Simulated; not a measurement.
Data sheet: LaAlO3 (DFT)

LaAlO₃:
```yaml
crystal:
  lattice:
    - [2.67665, 1.54536, 4.34951]
    - [-2.67665, 1.54536, 4.34951]
    - [0.00000, -3.09073, 4.34951]
  atoms:
    - { symbol: La, position: [0.25000, 0.25000, 0.25000] }
    - { symbol: La, position: [0.75000, 0.75000, 0.75000] }
    - { symbol: Al, position: [0.00000, 0.00000, 0.00000] }
    - { symbol: Al, position: [0.50000, 0.50000, 0.50000] }
    - { symbol: O, position: [0.78590, 0.71410, 0.25000] }
    - { symbol: O, position: [0.25000, 0.78590, 0.71410] }
    - { symbol: O, position: [0.71410, 0.25000, 0.78590] }
    - { symbol: O, position: [0.21410, 0.28590, 0.75000] }
    - { symbol: O, position: [0.75000, 0.21410, 0.28590] }
    - { symbol: O, position: [0.28590, 0.75000, 0.21410] }
```

Space group R-3c (No. 167); conventional cell a = 5.3533 Å, b = 5.3533 Å, c = 13.0485 Å, α = 90.00°, β = 90.00°, γ = 120.00°.

Method: PBEsol in a plane-wave PAW code. The cell and atoms are relaxed at this level. Other levels are named where they apply.

**Cell and energy**

| Quantity | Value |
|---|---|
| Volume per atom | 10.79 Å³ |
| Density | 6.58 g/cm³ |
| Formation energy from the elements (no fitted shifts) | -3.36 eV/atom |

**Electronic structure**

| Quantity | Value |
|---|---|
| Band gap | 3.94 eV (smallest direct gap 3.97 eV) |
| Valence-band maximum | at F |
| Conduction-band minimum | at Γ |
| Electron effective mass, band 1 of 2 at the edge | 0.85 along x, 0.81 along z (mₑ) |
| Electron effective mass, band 2 of 2 at the edge | 0.80 along x, 0.81 along z (mₑ) |
| Electron effective mass with spin–orbit coupling | 0.81 mₑ (isotropic) |
| Hole effective mass | 1.0, 1.3, 6.9 mₑ (principal values) |
| Hole effective mass with spin–orbit coupling | 0.53, 2.0, 2.0 mₑ (principal values) |
| HSE06 gap on the PBEsol cell | 5.51 eV |
| Gap with spin–orbit coupling | 3.93 eV |

**Mechanics**

| Item | Result |
|---|---|
| Bulk modulus (Birch–Murnaghan fit) | 195 GPa |
| Pressure derivative B′ | 4.3 |

**Dielectric response**

| Item | Result |
|---|---|
| Electronic dielectric constant ε∞ (DFPT) | 4.81 (xx = yy), 4.73 (zz) |
| Static dielectric constant ε0 (ions relaxed, cell fixed) | 25.5 (xx = yy), 30.4 (zz) |
| Born charges (a third of the trace) | La +4.42, Al +2.94, O -2.45 e |

**Phonons**

| Property | Result |
|---|---|
| Highest zone-centre frequency (without LO–TO term) | 93.3 meV |
| Zone-centre stability | no imaginary mode at Γ |

Measured values beside these (the calculation is for a static lattice, so differences also hold thermal and zero-point effects unless the basis says static lattice):

| quantity | measured | PBEsol | basis and source |
|---|---|---|---|
| a (Å) | 5.360 | 5.353 | 0 K or low temperature; 4 K; as given in arXiv:2109.13345 |
| c (Å) | 13.086 | 13.049 | 0 K or low temperature; 4 K; as given in arXiv:2109.13345 |
| ε∞ | 4.00 | 4.78 | temperature not stated; as given in Jiangang He, Cesare Franchini, Journal of Physics Condensed Matter (2017), arXiv:1706.08159 |
| ΔH_f (eV/atom) | -3.72 | -3.36 | room temperature; 298 K; phase assumed; as given in Amanda Wang, Ryan Kingsbury, Matthew McDermott et al., Scientific Reports (2021), doi:10.1038/s41598-021-94550-5 |

The cell was relaxed with PBEsol under the symmetry of its start. The references are the lowest solids computed at this level, not always the standard phases (solids in place of the gases). Scalar-relativistic: spin–orbit coupling is off unless named, which matters more the heavier the elements.

Potentials: the later of the program's two PAW sets.
